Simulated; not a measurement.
# Al2H (doublet): one geometry, many settings at distance Al1–H3 = 1.619 Å

What do other methods and options give for Al2H (doublet) at this geometry, and how long do they take?

Computed with an electronic-structure code, Gaussian basis. Level: the settings change from run to run.

15 further runs of the same task are left out: 13 that didn't finish, 2 set aside as unsound or not needed.

## Step 1: The geometry

The geometry derives from a PBE0/def2-TZVP stationary point (not a proven minimum). One bond is set to the value named and the two fragments are kept rigid.

3 atoms, charge 0, spin multiplicity 2.

Atoms are counted from 1 here; the program's logs count them from 0.

Bond lengths: Al1–Al2 2.677 Å, Al1–H3 1.619 Å. Angles: Al2–Al1–H3 180.0°.

Geometry (Å):

```csv
atom,x (Å),y (Å),z (Å)
Al1,0.0000,0.0000,0.3526
Al2,0.0000,0.0000,-2.3244
H3,0.0000,0.0000,1.9718
```

## Step 2: FCI/STO-3G

Input file in.yaml:

```yaml
crystal:
  periodic: [false, false, false]
  atoms:
    - {symbol: Al, position_ang: [0.000000, 0.000000, 0.352569]}
    - {symbol: Al, position_ang: [0.000000, 0.000000, -2.324369]}
    - {symbol: H, position_ang: [0.000000, 0.000000, 1.971799]}
basis:
  gaussian: {orbitals: STO-3G}
magnetization: {spin_polarized: false, initial_magnetization: 1}
correlation: {method: fci, electrons: outside_noble_gas}
```

Run with:

```console
$ dft run in.yaml --threads 1 --pin off --events-out ev --progress --plain --max-ram 2393MiB
```

Standard output:

```text
Functional definition: HF
  name "HF"
  cite "Fock, Z. Phys. 61, 126 (1930) doi:10.1007/BF01340294"
  parent pbe
  exchange = exact_x
  correlation = 0
299 factors; integrals over basis functions are off by at most 3.2e-8 eV
mean field evaluation 1: about -13016.0796 eV, gradient 1.1e1 eV
mean field evaluation 2: about -13016.0880 eV, gradient 1.1e1 eV
mean field evaluation 4: about -13017.0797 eV, gradient 8.5e-1 eV
mean field evaluation 8: about -13017.1311 eV, gradient 4.5e-2 eV
mean field evaluation 16: about -13011.7789 eV, gradient 6.0e-1 eV
mean field evaluation 32: about -13016.7716 eV, gradient 3.8e0 eV
mean field evaluation 64: about -13011.7871 eV, gradient 3.9e-2 eV
mean field -13017.13039760 eV, -478.3707187838 hartree, gradient 7.9e-7 eV, S^2 0.750000; 6 other end points of the search recorded, 0 dependent functions left out
mean field evaluation 96: about -13017.0567 eV, gradient 8.5e-1 eV
10 core orbitals not correlated: weight in the atoms' cores, before any rotation towards them, 0.999 or more for the frozen orbitals, at most 0.000 for the correlated occupied ones
reference -13017.13039760 eV, -478.3707187838 hartree; 4, 3 occupied and 5, 6 virtual orbitals, 299 factors
state -13019.41207947 eV, -478.4545690459 hartree
Total energy: -13019.41207947 eV, -478.4545690459 hartree
```

It took 0.48 s on 1 thread of Intel Xeon Platinum 8488C, shared host.

From the report: 2,652 determinants, symmetry B1.

## Step 3: MRCISD+Q(1,3)/cc-pVDZ

in.yaml, as its differences from that of step 2:

```diff
@@ -7,4 +7,5 @@
 basis:
-  gaussian: {orbitals: STO-3G}
+  gaussian: {orbitals: cc-pVDZ}
 magnetization: {spin_polarized: false, initial_magnetization: 1}
-correlation: {method: fci, electrons: outside_noble_gas}
+correlation: {method: fic_mrcisd_q, electrons: valence, active_space: {window: {electrons: 1, orbitals: 3}, states: [{multiplicity: 2, weights: [1, 1]}], root: 0}}
+accuracy: high
```

Launched as before.

Standard output:

```text
Functional definition: HF
  name "HF"
  cite "Fock, Z. Phys. 61, 126 (1930) doi:10.1007/BF01340294"
  parent pbe
  exchange = exact_x
  correlation = 0
798 factors; integrals over basis functions are off by at most 3.6e-9 eV
mean field evaluation 1: about -13179.0682 eV, gradient 7.2e0 eV
mean field evaluation 2: about -13179.0695 eV, gradient 7.2e0 eV
mean field evaluation 4: about -13179.6190 eV, gradient 9.0e-1 eV
mean field evaluation 8: about -13179.6400 eV, gradient 1.9e-2 eV
mean field evaluation 16: about -13179.4793 eV, gradient 2.8e0 eV
mean field evaluation 32: about -13179.6400 eV, gradient 2.2e-1 eV
mean field -13179.64001707 eV, -484.3428371466 hartree, gradient 2.9e-8 eV, S^2 0.750000; 4 other end points of the search recorded, 0 dependent functions left out
reference -13179.64001707 eV, -484.3428371466 hartree; 14, 13 occupied and 27, 28 virtual orbitals, 798 factors
state -13179.63832219 eV, -484.3427748607 hartree
state -13179.63832219 eV, -484.3427748607 hartree
contracted CI cycle   1: correlation 0.00000000 eV, 0.0000000000 hartree, residual 1.05e1 eV
contracted CI cycle   2: correlation -3.15911167 eV, -0.1160952124 hartree, residual 1.78e0 eV
contracted CI cycle   3: correlation -3.28324563 eV, -0.1206570515 hartree, residual 5.89e-1 eV
contracted CI cycle   4: correlation -3.29633099 eV, -0.1211379294 hartree, residual 2.21e-1 eV
contracted CI cycle   5: correlation -3.29804472 eV, -0.1212009079 hartree, residual 8.32e-2 eV
contracted CI cycle   6: correlation -3.29831362 eV, -0.1212107899 hartree, residual 4.21e-2 eV
contracted CI cycle   7: correlation -3.29838769 eV, -0.1212135119 hartree, residual 2.13e-2 eV
contracted CI cycle   8: correlation -3.29840353 eV, -0.1212140939 hartree, residual 8.37e-3 eV
contracted CI cycle   9: correlation -3.29840568 eV, -0.1212141730 hartree, residual 2.89e-3 eV
contracted CI cycle  10: correlation -3.29840594 eV, -0.1212141826 hartree, residual 1.06e-3 eV
contracted CI cycle  11: correlation -3.29840597 eV, -0.1212141838 hartree, residual 3.63e-4 eV
contracted CI cycle  12: correlation -3.29840598 eV, -0.1212141839 hartree, residual 1.14e-4 eV
contracted CI cycle  13: correlation -3.29840598 eV, -0.1212141840 hartree, residual 3.59e-5 eV
contracted CI cycle  14: correlation -3.29840598 eV, -0.1212141840 hartree, residual 1.22e-5 eV
contracted CI cycle  15: correlation -3.29840598 eV, -0.1212141840 hartree, residual 3.92e-6 eV
contracted CI cycle  16: correlation -3.29840598 eV, -0.1212141840 hartree, residual 1.27e-6 eV
contracted CI cycle  17: correlation -3.29840598 eV, -0.1212141840 hartree, residual 4.64e-7 eV
contracted CI cycle   1: correlation 0.00000000 eV, 0.0000000000 hartree, residual 1.05e1 eV
contracted CI cycle   2: correlation -3.16400856 eV, -0.1162751699 hartree, residual 1.74e0 eV
contracted CI cycle   3: correlation -3.28287536 eV, -0.1206434444 hartree, residual 6.07e-1 eV
contracted CI cycle   4: correlation -3.29630241 eV, -0.1211368791 hartree, residual 2.43e-1 eV
contracted CI cycle   5: correlation -3.29838412 eV, -0.1212133807 hartree, residual 9.56e-2 eV
contracted CI cycle   6: correlation -3.29872977 eV, -0.1212260829 hartree, residual 4.58e-2 eV
contracted CI cycle   7: correlation -3.29880903 eV, -0.1212289957 hartree, residual 2.17e-2 eV
contracted CI cycle   8: correlation -3.29882674 eV, -0.1212296468 hartree, residual 9.69e-3 eV
contracted CI cycle   9: correlation -3.29882971 eV, -0.1212297557 hartree, residual 3.49e-3 eV
contracted CI cycle  10: correlation -3.29883010 eV, -0.1212297703 hartree, residual 1.30e-3 eV
contracted CI cycle  11: correlation -3.29883016 eV, -0.1212297723 hartree, residual 5.27e-4 eV
contracted CI cycle  12: correlation -3.29883017 eV, -0.1212297727 hartree, residual 2.14e-4 eV
contracted CI cycle  13: correlation -3.29883017 eV, -0.1212297727 hartree, residual 7.03e-5 eV
contracted CI cycle  14: correlation -3.29883017 eV, -0.1212297727 hartree, residual 2.17e-5 eV
contracted CI cycle  15: correlation -3.29883017 eV, -0.1212297727 hartree, residual 7.46e-6 eV
contracted CI cycle  16: correlation -3.29883017 eV, -0.1212297727 hartree, residual 2.70e-6 eV
contracted CI cycle  17: correlation -3.29883017 eV, -0.1212297727 hartree, residual 9.31e-7 eV
state -13179.63832219 eV, -484.3427748607 hartree; corrected -13183.37449790 eV, -484.4800767858 hartree
state -13179.63832219 eV, -484.3427748607 hartree; corrected -13183.37449790 eV, -484.4800767858 hartree
WARN: 1 active orbitals are nearly empty or full. The corrections depend on them more than the energy does, and are more stable in an active space without them
Total energy: -13183.37449790 eV, -484.4800767858 hartree
```

It took 1 s on 1 thread of Intel Xeon Platinum 8488C, shared host.

From the report: 1 determinant; active occupations (of the averaged states) 0.50, 0.50, 0.00. The report marks this result as in doubt.

## Step 4: MP2 on ROHF/cc-pVDZ

in.yaml, as its differences from that of step 3:

```diff
@@ -9,3 +9,3 @@
 magnetization: {spin_polarized: false, initial_magnetization: 1}
-correlation: {method: fic_mrcisd_q, electrons: valence, active_space: {window: {electrons: 1, orbitals: 3}, states: [{multiplicity: 2, weights: [1, 1]}], root: 0}}
-accuracy: high
+correlation: {method: mp2, electrons: all}
+output: {forces: true}
```

Launched as before.

Standard output:

```text
Functional definition: HF
  name "HF"
  cite "Fock, Z. Phys. 61, 126 (1930) doi:10.1007/BF01340294"
  parent pbe
  exchange = exact_x
  correlation = 0
406 factors; integrals over basis functions are off by at most 1.0e-3 eV
mean field evaluation 1: about -13179.0685 eV, gradient 7.2e0 eV
mean field evaluation 2: about -13179.0695 eV, gradient 7.2e0 eV
mean field evaluation 4: about -13179.6188 eV, gradient 9.0e-1 eV
mean field evaluation 8: about -13179.6400 eV, gradient 1.9e-2 eV
mean field evaluation 16: about -13179.6389 eV, gradient 2.2e-1 eV
mean field -13179.64000019 eV, -484.3428365262 hartree, gradient 2.5e-6 eV, S^2 0.750000; 4 other end points of the search recorded, 0 dependent functions left out
mean field evaluation 32: about -13179.0725 eV, gradient 5.5e0 eV
mean field evaluation 64: about -13179.7461 eV, gradient 6.4e-2 eV
reference -13179.64000019 eV, -484.3428365262 hartree; 14, 13 occupied and 27, 28 virtual orbitals, 406 factors
second order -2.88058808 eV of doubles, -0.03180889 eV of singles
the calculation of the forces begins
Total energy: -13182.55239716 eV, -484.4498651406 hartree
Atom 0 at     0.000000     0.000000     0.352569 Å, force    -0.000000     0.000000     0.122856 eV/Å
Atom 1 at     0.000000     0.000000    -2.324369 Å, force    -0.000000    -0.000000    -0.073223 eV/Å
Atom 2 at     0.000000     0.000000     1.971799 Å, force     0.000000     0.000000    -0.049632 eV/Å
Dipole moment:    -0.000000     0.000000     0.056511 e Å
```

It took 0.75 s on 1 thread of Intel Xeon Platinum 8488C, shared host.

## Step 5: BCCD on ROHF/aug-cc-pVDZ

in.yaml, as its differences from that of step 4:

```diff
@@ -7,5 +7,5 @@
 basis:
-  gaussian: {orbitals: cc-pVDZ}
+  gaussian: {orbitals: aug-cc-pVDZ}
 magnetization: {spin_polarized: false, initial_magnetization: 1}
-correlation: {method: mp2, electrons: all}
-output: {forces: true}
+correlation: {method: bccd, electrons: outside_noble_gas}
+accuracy: high
```

Same command.

Standard output:

```text
Functional definition: HF
  name "HF"
  cite "Fock, Z. Phys. 61, 126 (1930) doi:10.1007/BF01340294"
  parent pbe
  exchange = exact_x
  correlation = 0
1111 factors; integrals over basis functions are off by at most 3.7e-9 eV
mean field evaluation 1: about -13178.9653 eV, gradient 7.7e0 eV
mean field evaluation 2: about -13178.9671 eV, gradient 7.7e0 eV
mean field evaluation 4: about -13179.6612 eV, gradient 1.1e0 eV
mean field evaluation 8: about -13179.6888 eV, gradient 8.0e-3 eV
mean field evaluation 16: about -13179.6590 eV, gradient 1.1e0 eV
mean field evaluation 32: about -13179.6887 eV, gradient 8.0e-2 eV
mean field evaluation 64: about -13177.6628 eV, gradient 7.2e-1 eV
mean field evaluation 96: about -13177.2656 eV, gradient 5.7e-1 eV
mean field evaluation 128: about -13172.9844 eV, gradient 8.3e-2 eV
mean field evaluation 160: about -13177.6990 eV, gradient 9.3e-4 eV
mean field evaluation 192: about -13177.8403 eV, gradient 5.7e0 eV
mean field -13179.68884667 eV, -484.3446316011 hartree, gradient 3.6e-8 eV, S^2 0.750000; 7 other end points of the search recorded, 0 dependent functions left out
mean field evaluation 224: about -13179.7935 eV, gradient 3.5e-1 eV
determinant -13179.68884667 eV, -484.3446316011 hartree, with singles and doubles -13183.34851105 eV, -484.4791217865 hartree
determinant -13177.69900569 eV, -484.2715062938 hartree, with singles and doubles -13181.57202787 eV, -484.4138372338 hartree
determinant -13177.25833844 eV, -484.2553120710 hartree, with singles and doubles -13181.18449907 eV, -484.3995958132 hartree
determinant -13177.16643704 eV, -484.2519347570 hartree, with singles and doubles -13181.00949232 eV, -484.3931644338 hartree
10 core orbitals not correlated: weight in the atoms' cores, before any rotation towards them, 1.000 or more for the frozen orbitals, at most 0.000 for the correlated occupied ones
reference -13179.68884667 eV, -484.3446316011 hartree; 4, 3 occupied and 49, 50 virtual orbitals, 1111 factors
second order -2.69575531 eV of doubles, -0.03446393 eV of singles
cycle   1  -3.63627063 eV  change   -5.7e-2 eV  update   1.9e-2
cycle   2  -3.63721207 eV  change   -9.4e-4 eV  update   6.5e-3
cycle   3  -3.63847866 eV  change   -1.3e-3 eV  update   2.5e-3
cycle   4  -3.63928031 eV  change   -8.0e-4 eV  update   1.1e-3
cycle   5  -3.63947997 eV  change   -2.0e-4 eV  update   6.1e-4
cycle   6  -3.63954039 eV  change   -6.0e-5 eV  update   3.2e-4
cycle   7  -3.63954606 eV  change   -5.7e-6 eV  update   1.6e-4
cycle   8  -3.63951604 eV  change    3.0e-5 eV  update   7.9e-5
cycle   9  -3.63949504 eV  change    2.1e-5 eV  update   3.8e-5
cycle  10  -3.63949311 eV  change    1.9e-6 eV  update   1.7e-5
cycle  11  -3.63949636 eV  change   -3.2e-6 eV  update   7.2e-6
cycle  12  -3.63949814 eV  change   -1.8e-6 eV  update   3.0e-6
cycle  13  -3.63949868 eV  change   -5.4e-7 eV  update   1.5e-6
cycle  14  -3.63949874 eV  change   -5.3e-8 eV  update   7.9e-7
cycle  15  -3.63949880 eV  change   -6.5e-8 eV  update   3.8e-7
cycle  16  -3.63949877 eV  change    3.2e-8 eV  update   1.7e-7
cycle  17  -3.63949877 eV  change    4.0e-9 eV  update   8.0e-8
cycle  18  -3.63949876 eV  change    1.0e-8 eV  update   4.8e-8
cycle  19  -3.63949875 eV  change    5.9e-9 eV  update   3.5e-8
cycle  20  -3.63949871 eV  change    3.9e-8 eV  update   9.3e-8
cycle  21  -3.63949870 eV  change    1.2e-8 eV  update   3.4e-8
cycle  22  -3.63949870 eV  change    2.8e-9 eV  update   1.4e-8
cycle  23  -3.63949870 eV  change  -4.3e-10 eV  update   7.2e-9
cycle  24  -3.63949870 eV  change  -1.6e-10 eV  update   3.6e-9
cycle  25  -3.63949870 eV  change   1.3e-11 eV  update   1.9e-9
cycle  26  -3.63949870 eV  change   8.8e-11 eV  update  8.6e-10
Total energy: -13183.32834536 eV, -484.4783807112 hartree
```

It took 6.5 s on 1 thread of Intel Xeon Platinum 8488C, shared host; peak memory 0.35 GiB.

From the report: correlation -3.6395 eV; largest double amplitude 0.06.

## Step 6: CCSD(T)/cc-pVDZ

in.yaml, as its differences from that of step 5:

```diff
@@ -7,5 +7,6 @@
 basis:
-  gaussian: {orbitals: aug-cc-pVDZ}
+  gaussian: {orbitals: cc-pVDZ}
 magnetization: {spin_polarized: false, initial_magnetization: 1}
-correlation: {method: bccd, electrons: outside_noble_gas}
-accuracy: high
+hamiltonian: {xc: {name: PBE0}}
+correlation: {method: ccsd_t, electrons: all, diis_vectors: 4}
+output: {forces: true}
```

Launched as before.

Standard output:

```text
Functional definition: PBE0
  name "PBE0"
  cite "Adamo & Barone, J. Chem. Phys. 110, 6158 (1999) doi:10.1063/1.478522"
  cite "Perdew, Burke & Ernzerhof, Phys. Rev. Lett. 77, 3865 (1996) doi:10.1103/PhysRevLett.77.3865"
  parent pbe
  parameter a = 0.25
  parameter kappa = 0.804
  parameter beta = 0.06672455060314922
  exchange = (1 - a)*pbe_x(kappa = kappa, mu = beta*pi^2/3) + a*exact_x
  correlation = pbe_c(beta = beta)
406 factors; integrals over basis functions are off by at most 1.0e-3 eV
mean field evaluation 1: about -13201.0128 eV, gradient 7.8e0 eV
mean field evaluation 2: about -13201.0325 eV, gradient 7.8e0 eV
mean field evaluation 4: about -13201.3434 eV, gradient 2.3e0 eV
mean field evaluation 8: about -13201.3892 eV, gradient 9.0e-2 eV
mean field evaluation 16: about -13201.3892 eV, gradient 4.4e-6 eV
mean field evaluation 32: about -13201.3892 eV, gradient 4.4e-6 eV
mean field -13201.38924590 eV, -485.1421065638 hartree, gradient 4.4e-6 eV, S^2 0.750000; 2 other end points of the search recorded, 0 dependent functions left out
mean field evaluation 64: about -13178.5864 eV, gradient 4.2e0 eV
reference -13179.43411884 eV, -484.3352705262 hartree; 14, 13 occupied and 27, 28 virtual orbitals, 406 factors
second order -3.04523011 eV of doubles, -0.18717689 eV of singles
cycle   1  -3.74485227 eV  change   -5.1e-1 eV  update   7.7e-2
cycle   2  -3.97247113 eV  change   -2.3e-1 eV  update   3.1e-2
cycle   3  -3.99222225 eV  change   -2.0e-2 eV  update   1.0e-2
cycle   4  -3.99668890 eV  change   -4.5e-3 eV  update   4.4e-3
cycle   5  -3.99721729 eV  change   -5.3e-4 eV  update   1.5e-3
cycle   6  -3.99665225 eV  change    5.7e-4 eV  update   6.2e-4
cycle   7  -3.99673541 eV  change   -8.3e-5 eV  update   3.0e-4
cycle   8  -3.99679854 eV  change   -6.3e-5 eV  update   1.4e-4
cycle   9  -3.99686691 eV  change   -6.8e-5 eV  update   5.2e-5
cycle  10  -3.99688451 eV  change   -1.8e-5 eV  update   2.2e-5
cycle  11  -3.99689881 eV  change   -1.4e-5 eV  update   1.3e-5
cycle  12  -3.99690198 eV  change   -3.2e-6 eV  update   7.6e-6
cycle  13  -3.99690280 eV  change   -8.2e-7 eV  update   3.9e-6
cycle  14  -3.99690260 eV  change    2.0e-7 eV  update   2.1e-6
cycle  15  -3.99690196 eV  change    6.4e-7 eV  update   1.1e-6
cycle  16  -3.99690192 eV  change    4.1e-8 eV  update   5.1e-7
perturbative correction -0.14625473 eV, -0.0053747623 hartree
the calculation of the forces begins
Total energy: -13183.57727549 eV, -484.4875287248 hartree
Atom 0 at     0.000000     0.000000     0.352569 Å, force    -0.000000     0.000000     0.079079 eV/Å
Atom 1 at     0.000000     0.000000    -2.324369 Å, force     0.000000     0.000000    -0.117348 eV/Å
Atom 2 at     0.000000     0.000000     1.971799 Å, force     0.000000    -0.000000     0.038269 eV/Å
Dipole moment:     0.000000    -0.000000     0.024922 e Å
```

It took 9 s on 1 thread of Intel Xeon Platinum 8488C, shared host.

From the report: correlation -4.1432 eV; T1 0.011; largest double amplitude 0.08. The orbitals are Kohn-Sham ones, so correlation energy and T1 don't compare with those on Hartree-Fock orbitals.

## Step 7: NEVPT4(SD)(1,2)/cc-pVDZ

in.yaml, as its differences from that of step 6:

```diff
@@ -9,4 +9,2 @@
 magnetization: {spin_polarized: false, initial_magnetization: 1}
-hamiltonian: {xc: {name: PBE0}}
-correlation: {method: ccsd_t, electrons: all, diis_vectors: 4}
-output: {forces: true}
+correlation: {method: fic_nevpt4_sd, electrons: valence, active_space: {window: {electrons: 1, orbitals: 2}, states: [{multiplicity: 2, weights: [1, 1]}], root: 1}}
```

Launched as before.

Standard output:

```text
Functional definition: HF
  name "HF"
  cite "Fock, Z. Phys. 61, 126 (1930) doi:10.1007/BF01340294"
  parent pbe
  exchange = exact_x
  correlation = 0
742 factors; integrals over basis functions are off by at most 1.8e-7 eV
mean field evaluation 1: about -13179.0684 eV, gradient 7.2e0 eV
mean field evaluation 2: about -13179.0695 eV, gradient 7.2e0 eV
mean field evaluation 4: about -13179.6187 eV, gradient 9.0e-1 eV
mean field evaluation 8: about -13179.6400 eV, gradient 1.9e-2 eV
mean field evaluation 16: about -13179.6390 eV, gradient 2.2e-1 eV
mean field -13179.64001707 eV, -484.3428371464 hartree, gradient 2.7e-6 eV, S^2 0.750000; 4 other end points of the search recorded, 0 dependent functions left out
reference -13179.64001707 eV, -484.3428371464 hartree; 14, 13 occupied and 27, 28 virtual orbitals, 742 factors
state -13179.63832218 eV, -484.3427748605 hartree
state -13179.63832218 eV, -484.3427748605 hartree
state -13179.63832218 eV, -484.3427748605 hartree; corrected -13183.22624711 eV, -484.4746286697 hartree
state -13179.63832218 eV, -484.3427748605 hartree; corrected -13183.22624711 eV, -484.4746286697 hartree
Total energy: -13183.22624711 eV, -484.4746286697 hartree
```

It took 0.66 s on 1 thread of Intel Xeon Platinum 8488C, shared host.

From the report: 1 determinant; active occupations (of the averaged states) 0.50, 0.50.

## Step 8: CASCI(3,6)/cc-pVDZ

Input file in.yaml:

```yaml
crystal:
  periodic: [false, false, false]
  atoms:
    - {symbol: Al, position_ang: [0.000000, 0.000000, 0.352569]}
    - {symbol: Al, position_ang: [0.000000, 0.000000, -2.324369]}
    - {symbol: H, position_ang: [0.000000, 0.000000, 1.971799]}
basis:
  gaussian: {orbitals: cc-pVDZ}
magnetization: {spin_polarized: false, initial_magnetization: 1}
correlation: {active_space: {window: {electrons: 3, orbitals: 6}, fixed_orbitals: true, states: [{multiplicity: 2, weights: [1, 1]}, {multiplicity: 4, weights: [1]}], root: 0}}
scf: {lower_state_search: full}
```

Launched as before.

Standard output:

```text
Functional definition: HF
  name "HF"
  cite "Fock, Z. Phys. 61, 126 (1930) doi:10.1007/BF01340294"
  parent pbe
  exchange = exact_x
  correlation = 0
742 factors; integrals over basis functions are off by at most 1.8e-7 eV
mean field evaluation 1: about -13179.0684 eV, gradient 7.2e0 eV
mean field evaluation 2: about -13179.0695 eV, gradient 7.2e0 eV
mean field evaluation 4: about -13179.6187 eV, gradient 9.0e-1 eV
mean field evaluation 8: about -13179.6400 eV, gradient 1.9e-2 eV
mean field evaluation 16: about -13179.6390 eV, gradient 2.2e-1 eV
mean field evaluation 32: about -13143.8901 eV, gradient 1.2e2 eV
mean field evaluation 64: about -13166.6127 eV, gradient 3.3e1 eV
mean field evaluation 96: about -13179.6366 eV, gradient 2.5e-1 eV
mean field -13179.64001707 eV, -484.3428371464 hartree, gradient 2.7e-6 eV, S^2 0.750000; 10 other end points of the search recorded, 0 dependent functions left out
reference -13179.64001707 eV, -484.3428371464 hartree; 14, 13 occupied and 27, 28 virtual orbitals, 742 factors
state -13179.94197669 eV, -484.3539339576 hartree
state -13179.80223488 eV, -484.3487985411 hartree
state -13178.92202390 eV, -484.3164513843 hartree
Total energy: -13179.94197669 eV, -484.3539339576 hartree
```

It took 0.66 s on 1 thread of Intel Xeon Platinum 8488C, shared host.

From the report: 22 determinants; active occupations (of the averaged states) 1.63, 0.66, 0.65, 0.02, 0.02, 0.02.

(Part 1 of 2 ends here.)
